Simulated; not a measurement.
# CHMg (doublet): from Hartree-Fock to the top rungs at angle C1–Mg2–H3 = 124.6°, 6-31G, part 2 of 3

Gaussian basis; 6-31G, core rule «outside noble gas», up to 6 orbitals frozen.

### Step 10. CCSDTQ on UHF

The input, in.yaml:

```yaml
crystal:
  periodic: [false, false, false]
  atoms:
    - {symbol: C, position_ang: [0.639771, 0.000000, 1.299713]}
    - {symbol: Mg, position_ang: [-0.334966, 0.000000, -0.556887]}
    - {symbol: H, position_ang: [0.453646, 0.000000, -2.058971]}
basis:
  gaussian: {orbitals: 6-31G}
magnetization: {spin_polarized: true, initial_magnetization: 1}
correlation: {method: ccsdtq, electrons: outside_noble_gas}
```

Launch:

```
$ dft run in.yaml --threads 1 --pin off --events-out ev --progress --plain --max-ram 2393MiB
```

The program printed:

```text
Functional definition: HF
  name "HF"
  cite "Fock, Z. Phys. 61, 126 (1930) doi:10.1007/BF01340294"
  parent pbe
  exchange = exact_x
  correlation = 0
515 factors; integrals over basis functions are off by at most 8.8e-8 eV
mean field evaluation 1: about -6470.0982 eV, gradient 6.0e0 eV
mean field evaluation 2: about -6470.1236 eV, gradient 6.0e0 eV
mean field evaluation 4: about -6470.8014 eV, gradient 8.1e-1 eV
mean field evaluation 8: about -6470.7977 eV, gradient 2.6e-1 eV
mean field evaluation 16: about -6471.5397 eV, gradient 7.4e-5 eV
mean field evaluation 32: about -6470.8186 eV, gradient 3.6e-2 eV
mean field evaluation 64: about -6471.4371 eV, gradient 9.2e-5 eV
mean field evaluation 96: about -6466.8003 eV, gradient 1.4e1 eV
mean field evaluation 128: about -6471.5123 eV, gradient 2.7e-1 eV
mean field evaluation 160: about -6471.5376 eV, gradient 9.5e-2 eV
mean field evaluation 192: about -6471.2695 eV, gradient 1.2e-4 eV
mean field evaluation 224: about -6470.2552 eV, gradient 8.9e-1 eV
mean field evaluation 256: about -6470.7493 eV, gradient 6.2e-1 eV
mean field evaluation 288: about -6471.4342 eV, gradient 6.5e-3 eV
mean field evaluation 320: about -6470.7405 eV, gradient 9.9e-1 eV
mean field evaluation 352: about -6469.3952 eV, gradient 2.1e0 eV
mean field evaluation 384: about -6470.0252 eV, gradient 1.8e-2 eV
mean field evaluation 416: about -6470.0215 eV, gradient 1.5e-1 eV
mean field evaluation 448: about -6468.5641 eV, gradient 8.3e-1 eV
mean field evaluation 480: about -6471.2476 eV, gradient 1.1e0 eV
mean field evaluation 512: about -6471.2695 eV, gradient 6.6e-4 eV
mean field evaluation 544: about -6470.8214 eV, gradient 1.7e-2 eV
mean field evaluation 576: about -6469.9188 eV, gradient 2.5e-1 eV
mean field evaluation 608: about -6469.0070 eV, gradient 2.0e-3 eV
mean field evaluation 640: about -6468.5545 eV, gradient 1.1e0 eV
mean field evaluation 672: about -6468.0288 eV, gradient 5.1e0 eV
mean field evaluation 704: about -6468.1096 eV, gradient 2.2e0 eV
mean field evaluation 736: about -6469.4707 eV, gradient 1.1e1 eV
mean field evaluation 768: about -6471.2695 eV, gradient 4.8e-3 eV
mean field evaluation 800: about -6470.8157 eV, gradient 1.1e-1 eV
mean field evaluation 832: about -6471.2555 eV, gradient 5.9e-4 eV
mean field evaluation 864: about -6468.8874 eV, gradient 8.1e0 eV
mean field evaluation 896: about -6469.0070 eV, gradient 4.9e-4 eV
mean field evaluation 928: about -6468.9756 eV, gradient 1.2e-1 eV
mean field evaluation 960: about -6470.8187 eV, gradient 2.1e-2 eV
mean field -6471.53966792 eV, -237.8246962289 hartree, gradient 2.5e-6 eV, S^2 1.658296; 25 other end points of the search recorded, 0 dependent functions left out
determinant -6471.53966792 eV, -237.8246962289 hartree, with singles and doubles -6473.78589417 eV, -237.9072435209 hartree
determinant -6471.43707931 eV, -237.8209261669 hartree, with singles and doubles -6473.72207233 eV, -237.9048981116 hartree
determinant -6471.43395824 eV, -237.8208114700 hartree, with singles and doubles -6473.72497192 eV, -237.9050046698 hartree
determinant -6471.27081916 eV, -237.8148162192 hartree, with singles and doubles -6473.69734046 eV, -237.9039892324 hartree
determinant -6471.26954733 eV, -237.8147694805 hartree, with singles and doubles -6473.73992244 eV, -237.9055540912 hartree
determinant -6471.25552209 eV, -237.8142540624 hartree, with singles and doubles -6473.70366343 eV, -237.9042215971 hartree
determinant -6470.82145766 eV, -237.7983024885 hartree, with singles and doubles -6473.27973324 eV, -237.8886424500 hartree
determinant -6470.02523845 eV, -237.7690419726 hartree, with singles and doubles -6472.51717430 eV, -237.8606189258 hartree
determinant -6469.90409730 eV, -237.7645901173 hartree, with singles and doubles -6472.40461818 eV, -237.8564825648 hartree
determinant -6469.00695767 eV, -237.7316208438 hartree, with singles and doubles -6471.61998275 eV, -237.8276477447 hartree
determinant -6468.97604832 eV, -237.7304849462 hartree, with singles and doubles -6471.51754826 eV, -237.8238833465 hartree
determinant -6468.57976293 eV, -237.7159217267 hartree, with singles and doubles -6470.92696088 eV, -237.8021796604 hartree
determinant -6471.53966792 eV, -237.8246962289 hartree, with singles and doubles -6474.15088709 eV, -237.9206567635 hartree
determinant -6471.43707931 eV, -237.8209261669 hartree, with singles and doubles -6474.16218575 eV, -237.9210719814 hartree
determinant -6471.43395824 eV, -237.8208114700 hartree, with singles and doubles -6474.16551669 eV, -237.9211943912 hartree
determinant -6471.27081916 eV, -237.8148162192 hartree, with singles and doubles -6474.09624287 eV, -237.9186486254 hartree
determinant -6471.26954733 eV, -237.8147694805 hartree, with singles and doubles -6474.15600408 eV, -237.9208448092 hartree
determinant -6471.25552209 eV, -237.8142540624 hartree, with singles and doubles -6474.15322346 eV, -237.9207426233 hartree
determinant -6470.82145766 eV, -237.7983024885 hartree, with singles and doubles -6473.29390144 eV, -237.8891631218 hartree
determinant -6470.02523845 eV, -237.7690419726 hartree, with singles and doubles -6472.54210255 eV, -237.8615350219 hartree
determinant -6469.90409730 eV, -237.7645901173 hartree, with singles and doubles -6472.42434894 eV, -237.8572076569 hartree
determinant -6469.00695767 eV, -237.7316208438 hartree, with singles and doubles -6471.51379159 eV, -237.8237452914 hartree
determinant -6468.97604832 eV, -237.7304849462 hartree, with singles and doubles -6471.41964004 eV, -237.8202852857 hartree
determinant -6468.57976293 eV, -237.7159217267 hartree, with no singles and doubles
determinant -6470.81874438 eV, -237.7982027774 hartree, with singles and doubles -6473.31796253 eV, -237.8900473503 hartree
6 core orbitals not correlated: weight in the atoms' cores, before any rotation towards them, 1.000 or more for the frozen orbitals, at most 0.000 for the correlated occupied ones
reference -6471.53966792 eV, -237.8246962289 hartree; 4, 3 occupied and 14, 15 virtual orbitals, 515 factors
second order -1.44647739 eV of doubles, -0.00000000 eV of singles
cycle   1  -1.81199001 eV  change   -3.7e-1 eV  update   7.4e-2
cycle   2  -2.09010919 eV  change   -2.8e-1 eV  update   4.8e-2
cycle   3  -2.19421894 eV  change   -1.0e-1 eV  update   3.5e-2
cycle   4  -2.24442057 eV  change   -5.0e-2 eV  update   3.1e-2
cycle   5  -2.26160141 eV  change   -1.7e-2 eV  update   3.0e-2
cycle   6  -2.26300424 eV  change   -1.4e-3 eV  update   3.0e-2
cycle   7  -2.23020400 eV  change    3.3e-2 eV  update   3.0e-2
cycle   8  -2.13437426 eV  change    9.6e-2 eV  update   2.9e-2
cycle   9  -1.98846458 eV  change    1.5e-1 eV  update   2.8e-2
cycle  10  -1.99527713 eV  change   -6.8e-3 eV  update   2.4e-2
cycle  11  -1.92201336 eV  change    7.3e-2 eV  update   2.1e-2
cycle  12  -1.96794294 eV  change   -4.6e-2 eV  update   1.7e-2
cycle  13  -1.88644053 eV  change    8.2e-2 eV  update   1.5e-2
cycle  14  -1.96539767 eV  change   -7.9e-2 eV  update   1.3e-2
cycle  15  -1.90580697 eV  change    6.0e-2 eV  update   1.3e-2
cycle  16  -1.91190668 eV  change   -6.1e-3 eV  update   8.4e-3
cycle  17  -1.91000900 eV  change    1.9e-3 eV  update   6.6e-3
cycle  18  -1.91680439 eV  change   -6.8e-3 eV  update   5.3e-3
cycle  19  -1.91027017 eV  change    6.5e-3 eV  update   4.5e-3
cycle  20  -1.91007066 eV  change    2.0e-4 eV  update   3.5e-3
cycle  21  -1.91345668 eV  change   -3.4e-3 eV  update   2.4e-3
cycle  22  -1.91008056 eV  change    3.4e-3 eV  update   1.8e-3
cycle  23  -1.91317193 eV  change   -3.1e-3 eV  update   1.4e-3
cycle  24  -1.91296141 eV  change    2.1e-4 eV  update   1.0e-3
cycle  25  -1.91395097 eV  change   -9.9e-4 eV  update   8.2e-4
cycle  26  -1.91460315 eV  change   -6.5e-4 eV  update   6.5e-4
cycle  27  -1.91502815 eV  change   -4.3e-4 eV  update   5.3e-4
cycle  28  -1.91579453 eV  change   -7.7e-4 eV  update   4.7e-4
cycle  29  -1.91619439 eV  change   -4.0e-4 eV  update   4.4e-4
cycle  30  -1.91649720 eV  change   -3.0e-4 eV  update   3.8e-4
cycle  31  -1.91687444 eV  change   -3.8e-4 eV  update   3.3e-4
cycle  32  -1.91699229 eV  change   -1.2e-4 eV  update   3.0e-4
cycle  33  -1.91705220 eV  change   -6.0e-5 eV  update   2.9e-4
cycle  34  -1.91709000 eV  change   -3.8e-5 eV  update   2.8e-4
cycle  35  -1.91708363 eV  change    6.4e-6 eV  update   2.9e-4
cycle  36  -1.91704752 eV  change    3.6e-5 eV  update   2.9e-4
cycle  37  -1.91711722 eV  change   -7.0e-5 eV  update   2.9e-4
cycle  38  -1.91714879 eV  change   -3.2e-5 eV  update   2.9e-4
cycle  39  -1.91717642 eV  change   -2.8e-5 eV  update   2.8e-4
cycle  40  -1.91717054 eV  change    5.9e-6 eV  update   2.8e-4
cycle  41  -1.91720728 eV  change   -3.7e-5 eV  update   2.8e-4
cycle  42  -1.91705178 eV  change    1.6e-4 eV  update   2.9e-4
cycle  43  -1.91692457 eV  change    1.3e-4 eV  update   2.8e-4
cycle  44  -1.91698565 eV  change   -6.1e-5 eV  update   2.8e-4
cycle  45  -1.91670465 eV  change    2.8e-4 eV  update   3.1e-4
cycle  46  -1.91631438 eV  change    3.9e-4 eV  update   1.7e-4
cycle  47  -1.91615956 eV  change    1.5e-4 eV  update   1.2e-4
cycle  48  -1.91610204 eV  change    5.8e-5 eV  update   8.0e-5
cycle  49  -1.91605770 eV  change    4.4e-5 eV  update   6.3e-5
cycle  50  -1.91601734 eV  change    4.0e-5 eV  update   4.4e-5
cycle  51  -1.91597012 eV  change    4.7e-5 eV  update   2.8e-5
cycle  52  -1.91594559 eV  change    2.5e-5 eV  update   2.0e-5
cycle  53  -1.91594037 eV  change    5.2e-6 eV  update   1.4e-5
cycle  54  -1.91594728 eV  change   -6.9e-6 eV  update   9.4e-6
cycle  55  -1.91595841 eV  change   -1.1e-5 eV  update   7.2e-6
cycle  56  -1.91596564 eV  change   -7.2e-6 eV  update   5.7e-6
cycle  57  -1.91596719 eV  change   -1.6e-6 eV  update   5.4e-6
cycle  58  -1.91596698 eV  change    2.1e-7 eV  update   4.8e-6
cycle  59  -1.91596562 eV  change    1.4e-6 eV  update   4.7e-6
cycle  60  -1.91596365 eV  change    2.0e-6 eV  update   4.4e-6
cycle  61  -1.91596303 eV  change    6.2e-7 eV  update   4.3e-6
cycle  62  -1.91596305 eV  change   -2.3e-8 eV  update   4.3e-6
cycle  63  -1.91596311 eV  change   -6.3e-8 eV  update   4.3e-6
cycle  64  -1.91596370 eV  change   -5.9e-7 eV  update   4.3e-6
cycle  65  -1.91595972 eV  change    4.0e-6 eV  update   4.4e-6
cycle  66  -1.91595311 eV  change    6.6e-6 eV  update   4.3e-6
cycle  67  -1.91595068 eV  change    2.4e-6 eV  update   4.2e-6
cycle  68  -1.91594804 eV  change    2.6e-6 eV  update   4.0e-6
cycle  69  -1.91594736 eV  change    6.8e-7 eV  update   3.8e-6
cycle  70  -1.91594543 eV  change    1.9e-6 eV  update   3.5e-6
cycle  71  -1.91594229 eV  change    3.1e-6 eV  update   3.0e-6
cycle  72  -1.91593909 eV  change    3.2e-6 eV  update   2.6e-6
cycle  73  -1.91593877 eV  change    3.1e-7 eV  update   2.5e-6
cycle  74  -1.91593606 eV  change    2.7e-6 eV  update   1.7e-6
cycle  75  -1.91593556 eV  change    5.0e-7 eV  update   1.1e-6
cycle  76  -1.91593433 eV  change    1.2e-6 eV  update   8.3e-7
cycle  77  -1.91593372 eV  change    6.1e-7 eV  update   4.5e-7
cycle  78  -1.91593344 eV  change    2.8e-7 eV  update   3.4e-7
cycle  79  -1.91593318 eV  change    2.6e-7 eV  update   2.5e-7
cycle  80  -1.91593302 eV  change    1.6e-7 eV  update   1.9e-7
cycle  81  -1.91593291 eV  change    1.1e-7 eV  update   1.7e-7
the amplitudes ended above the screening CCSD energy; trying again from the screening CCSD amplitudes
cycle   1  -2.61121747 eV  change    1.7e-6 eV  update   8.1e-2
cycle   2  -2.66169662 eV  change   -5.0e-2 eV  update   4.4e-2
cycle   3  -2.67707145 eV  change   -1.5e-2 eV  update   3.3e-2
cycle   4  -2.62117325 eV  change    5.6e-2 eV  update   3.1e-2
cycle   5  -2.71627501 eV  change   -9.5e-2 eV  update   3.7e-2
cycle   6  -2.82095447 eV  change   -1.0e-1 eV  update   3.2e-2
cycle   7  -2.88911924 eV  change   -6.8e-2 eV  update   2.7e-2
cycle   8  -3.02120097 eV  change   -1.3e-1 eV  update   2.4e-2
cycle   9  -3.03296585 eV  change   -1.2e-2 eV  update   1.5e-2
cycle  10  -3.08227086 eV  change   -4.9e-2 eV  update   1.2e-2
cycle  11  -3.13673159 eV  change   -5.4e-2 eV  update   8.1e-3
cycle  12  -3.13398695 eV  change    2.7e-3 eV  update   4.2e-3
cycle  13  -3.14533825 eV  change   -1.1e-2 eV  update   2.9e-3
cycle  14  -3.15782842 eV  change   -1.2e-2 eV  update   2.1e-3
cycle  15  -3.14802268 eV  change    9.8e-3 eV  update   2.0e-3
cycle  16  -3.14685436 eV  change    1.2e-3 eV  update   1.1e-3
cycle  17  -3.15026904 eV  change   -3.4e-3 eV  update   8.8e-4
cycle  18  -3.15007977 eV  change    1.9e-4 eV  update   5.5e-4
cycle  19  -3.15009563 eV  change   -1.6e-5 eV  update   3.8e-4
cycle  20  -3.15070339 eV  change   -6.1e-4 eV  update   2.9e-4
cycle  21  -3.15042403 eV  change    2.8e-4 eV  update   2.5e-4
cycle  22  -3.15003148 eV  change    3.9e-4 eV  update   2.0e-4
cycle  23  -3.14984791 eV  change    1.8e-4 eV  update   1.2e-4
cycle  24  -3.14997997 eV  change   -1.3e-4 eV  update   7.8e-5
cycle  25  -3.15009209 eV  change   -1.1e-4 eV  update   6.0e-5
cycle  26  -3.15016114 eV  change   -6.9e-5 eV  update   3.1e-5
cycle  27  -3.15012105 eV  change    4.0e-5 eV  update   2.1e-5
cycle  28  -3.15011051 eV  change    1.1e-5 eV  update   1.8e-5
cycle  29  -3.15010007 eV  change    1.0e-5 eV  update   1.1e-5
cycle  30  -3.15010221 eV  change   -2.1e-6 eV  update   7.5e-6
cycle  31  -3.15011436 eV  change   -1.2e-5 eV  update   5.4e-6
cycle  32  -3.15012539 eV  change   -1.1e-5 eV  update   4.1e-6
cycle  33  -3.15012936 eV  change   -4.0e-6 eV  update   2.9e-6
cycle  34  -3.15012342 eV  change    5.9e-6 eV  update   1.9e-6
cycle  35  -3.15012113 eV  change    2.3e-6 eV  update   1.4e-6
cycle  36  -3.15012103 eV  change    9.2e-8 eV  update   1.1e-6
cycle  37  -3.15012200 eV  change   -9.6e-7 eV  update   9.1e-7
cycle  38  -3.15012204 eV  change   -4.6e-8 eV  update   7.2e-7
cycle  39  -3.15012254 eV  change   -5.0e-7 eV  update   5.9e-7
cycle  40  -3.15012325 eV  change   -7.1e-7 eV  update   5.0e-7
cycle  41  -3.15012370 eV  change   -4.5e-7 eV  update   4.1e-7
cycle  42  -3.15012404 eV  change   -3.3e-7 eV  update   4.5e-7
cycle  43  -3.15012472 eV  change   -6.8e-7 eV  update   3.8e-7
cycle  44  -3.15012493 eV  change   -2.1e-7 eV  update   3.6e-7
cycle   1  -3.15012518 eV  update   3.6e-7
cycle   2  -3.15012501 eV  change    1.7e-7 eV  update   2.3e-7
cycle   3  -3.15012478 eV  change    2.2e-7 eV  update   1.8e-7
cycle   4  -3.15012455 eV  change    2.3e-7 eV  update   1.4e-7
cycle   5  -3.15012427 eV  change    2.8e-7 eV  update   1.1e-7
cycle   6  -3.15012402 eV  change    2.5e-7 eV  update   7.8e-8
cycle   7  -3.15012392 eV  change    1.0e-7 eV  update   5.8e-8
cycle   8  -3.15012388 eV  change    3.8e-8 eV  update   3.6e-8
WARN: the amplitudes ended 0.695 eV above the screening CCSD of this reference; a lower solution may exist
Total energy: -6473.45560083 eV, -237.8951054645 hartree
```

It took 81 s on 1 thread of Arm Neoverse V2, shared host.

From the report: ⟨S²⟩ of the determinant 1.658 (pure doublet: 0.75); correlation -1.9159 eV; T1 0.207; largest double amplitude 0.15. The determinant of CCSDTQ (⟨S²⟩ 1.66) is far from a pure spin state, so its energy mixes those of several spin states; high orders of coupled cluster remove much of that, low ones don't. 

(Continued in part 3 of 3.)
